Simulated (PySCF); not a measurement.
# CH₅N: electronic structure in real space

Aim: take CH₅N and analyse its density (charges, bond critical points, surface potential), see where an electron leaves and enters and measure its response to a uniform field.

Program: PySCF 2.14.0. Level of theory: levels as typed in each script, gas phase, geometry from GFN2-xTB. These are calculated values, not measurements.

## Step 1: Starting geometry

SMILES `CN`, 7 atoms, charge 0, spin multiplicity 1.

Bond lengths: C1–N2 1.453 Å, C1–H3 1.090 Å, C1–H4 1.089 Å, C1–H5 1.100 Å, N2–H6 1.015 Å, N2–H7 1.015 Å. Angles: N2–C1–H3 108.6°, N2–C1–H4 108.6°, N2–C1–H5 114.4°, H3–C1–H4 108.4°, H3–C1–H5 108.3°, H4–C1–H5 108.3°, C1–N2–H6 110.2°, C1–N2–H7 110.2°, H6–N2–H7 107.6°.

Geometry (Å):

```mol
CH5N
  3D, bonds by distance, orders not assigned

  7  6  0  0  0  0  0  0  0  0999 V2000
    0.7030    0.0000   -0.0159 C   0  0
   -0.7431   -0.0001    0.1206 N   0  0
    1.0986   -0.8841    0.4833 H   0  0
    1.0989    0.8832    0.4840 H   0  0
    1.0620    0.0005   -1.0554 H   0  0
   -1.1379   -0.8184   -0.3310 H   0  0
   -1.1376    0.8190   -0.3303 H   0  0
  1  2  8  0
  1  3  8  0
  1  4  8  0
  1  5  8  0
  2  6  8  0
  2  7  8  0
M  END
```

## Step 2: Density, bond paths and surface potential (PBE/def2-tzvp)

input.py reads:

```python
import numpy as np
from pyscf import gto, scf, dft
from pyscf.scf import atom_ks, atom_hf
from scipy.linalg import block_diag

def solve(mol, dm0=None, hcore=None):
    mf = (dft.UKS if mol.spin else dft.RKS)(mol, xc='pbe')
    mf.grids.level = 3
    mf = mf.density_fit(auxbasis='def2-universal-jkfit')
    mf.conv_tol, mf.max_cycle = 1e-8, 80
    if hcore is not None:
        mf.get_hcore = lambda *args: hcore
    mf.kernel(dm0)
    if not mf.converged:
        mf = mf.newton().run(mf.mo_coeff, mf.mo_occ, max_cycle=30)
    assert mf.converged, 'SCF not converged'
    return mf

mol = gto.M(atom='''
C      0.70297     0.00004    -0.01586
N     -0.74311    -0.00008     0.12064
H      1.09860    -0.88406     0.48327
H      1.09890     0.88319     0.48403
H      1.06198     0.00053    -1.05538
H     -1.13793    -0.81842    -0.33099
H     -1.13764     0.81903    -0.33028
''', basis='def2-tzvp', charge=0, spin=0, verbose=4)
mf = solve(mol)
mf.analyze()
# spherically averaged free atoms, for the promolecule
atm = atom_ks.get_atm_nrks(mol, xc='pbe')
pro = block_diag(*[(atm[a[0]][2] * atm[a[0]][3]) @ atm[a[0]][2].T for a in mol._atom])
np.savez('result.npz', e=mf.e_tot, c=mf.mo_coeff, occ=mf.mo_occ, eps=mf.mo_energy, pro=pro, dip=mf.dip_moment(verbose=0), s2=mf.spin_square()[0])
```

The run is started by

```bash
$ OMP_NUM_THREADS=1 python input.py
```

## Step 4: Removing and adding an electron (PBE/def2-tzvp)

input.py reads:

```python
import numpy as np
from pyscf import gto, scf, dft
from pyscf.scf import atom_ks, atom_hf
from scipy.linalg import block_diag

def solve(mol, dm0=None, hcore=None):
    mf = (dft.UKS if mol.spin else dft.RKS)(mol, xc='pbe')
    mf.grids.level = 3
    mf = mf.density_fit(auxbasis='def2-universal-jkfit')
    mf.conv_tol, mf.max_cycle = 1e-8, 80
    if hcore is not None:
        mf.get_hcore = lambda *args: hcore
    mf.kernel(dm0)
    if not mf.converged:
        mf = mf.newton().run(mf.mo_coeff, mf.mo_occ, max_cycle=30)
    assert mf.converged, 'SCF not converged'
    return mf

mol = gto.M(atom='''
C      0.70297     0.00004    -0.01586
N     -0.74311    -0.00008     0.12064
H      1.09860    -0.88406     0.48327
H      1.09890     0.88319     0.48403
H      1.06198     0.00053    -1.05538
H     -1.13793    -0.81842    -0.33099
H     -1.13764     0.81903    -0.33028
''', basis='def2-tzvp', charge=0, spin=0, verbose=4)
mf = solve(mol)
out = dict(e0=mf.e_tot, dm0=mf.make_rdm1(), c=mf.mo_coeff, occ=mf.mo_occ, eps=mf.mo_energy)
for name, dq, spin in [('cation', 1, 1)]:
    ion = mol.copy().set(charge=mol.charge + dq, spin=spin).build()
    mi = solve(ion)
    if spin and dq > 0 and mol.nao < 130:
        c, _, stable, _ = mi.stability(return_status=True)
        if not stable:
            mi = solve(ion, mi.make_rdm1(c, mi.mo_occ))
    print(name, 'vertical energy change / eV', (mi.e_tot - mf.e_tot) * 27.211386)
    out.update({'e_' + name: mi.e_tot, 'dm_' + name: mi.make_rdm1(), 's2_' + name: mi.spin_square()[0], 'eps_' + name: mi.mo_energy, 'occ_' + name: mi.mo_occ})
# spherically averaged free atoms, for the promolecule
atm = atom_ks.get_atm_nrks(mol, xc='pbe')
pro = block_diag(*[(atm[a[0]][2] * atm[a[0]][3]) @ atm[a[0]][2].T for a in mol._atom])
np.savez('result.npz', pro=pro, **out)
```

## Step 6: Response to an electric field (PBE/def2-tzvp)

Edit input.py of step 4 so:

```diff
@@ -27,13 +27,10 @@
 ''', basis='def2-tzvp', charge=0, spin=0, verbose=4)
+field = np.array([0.004, 0.0, 0.0])  # atomic units
+mol.set_common_orig(mol.atom_charges() @ mol.atom_coords() / mol.atom_charges().sum())
 mf = solve(mol)
-out = dict(e0=mf.e_tot, dm0=mf.make_rdm1(), c=mf.mo_coeff, occ=mf.mo_occ, eps=mf.mo_energy)
-for name, dq, spin in [('cation', 1, 1)]:
-    ion = mol.copy().set(charge=mol.charge + dq, spin=spin).build()
-    mi = solve(ion)
-    if spin and dq > 0 and mol.nao < 130:
-        c, _, stable, _ = mi.stability(return_status=True)
-        if not stable:
-            mi = solve(ion, mi.make_rdm1(c, mi.mo_occ))
-    print(name, 'vertical energy change / eV', (mi.e_tot - mf.e_tot) * 27.211386)
-    out.update({'e_' + name: mi.e_tot, 'dm_' + name: mi.make_rdm1(), 's2_' + name: mi.spin_square()[0], 'eps_' + name: mi.mo_energy, 'occ_' + name: mi.mo_occ})
+out = dict(dm0=mf.make_rdm1(), d0=mf.dip_moment(unit='AU'), e0=mf.e_tot)
+for name, sign in (('p', 1), ('m', -1)):
+    h = mf.get_hcore() + sign * np.einsum('x,xij->ij', field, mol.intor('int1e_r'))
+    mi = solve(mol, mf.make_rdm1(), h)
+    out.update({'dm' + name: mi.make_rdm1(), 'd' + name: mi.dip_moment(unit='AU'), 'e' + name: mi.e_tot})
 # spherically averaged free atoms, for the promolecule
```

(Steps that only read results are left out.)

What does the calculation give? Wanted: dipole moment; HOMO, LUMO; vertical ionisation energy; polarisability along the field.

As calculated:

| quantity | value |
| --- | --- |
| dipole moment (PBE/def2-tzvp) | 1.31 D |
| HOMO, LUMO (PBE/def2-tzvp) | -5.23, 0.34 eV |
| vertical ionisation energy (PBE/def2-tzvp) | 9.43 eV |
| polarisability along the field (PBE/def2-tzvp) | 25.4 bohr³ |

What this shows: At PBE/def2-tzvp: The highest Hirshfeld charge is on H6 and H7 (+0.10 e), the lowest on N2 (−0.23 e). Against the measured dipole moment of CH5N, 1.31 D (NIST CCCBDB Release 22 (SRD 101), experimental dipoles), the calculated 1.31 D is off by 0.00 D. The geometry is from GFN2-xTB, and vibration is left out. The ionisation energy from two SCF runs, 9.43 eV, lies 4.2 eV above −ε(HOMO) = 5.23 eV of the same level, PBE/def2-tzvp, since self-interaction lifts this functional's HOMO. All values hold at the given geometry, in the gas phase.

**Sources of the measured values.**

NIST CCCBDB Release 22 (SRD 101), experimental dipoles reports, for the gas of CH5N: dipole moment 1.31 D.

Cost: 3 timed runs behind this (inputs of 7 atoms) needed 4.8 to 72 s of wall time each, on one thread of Intel Xeon Platinum 8488C (Sapphire Rapids). The hosts were shared with other jobs, which can slow a run.
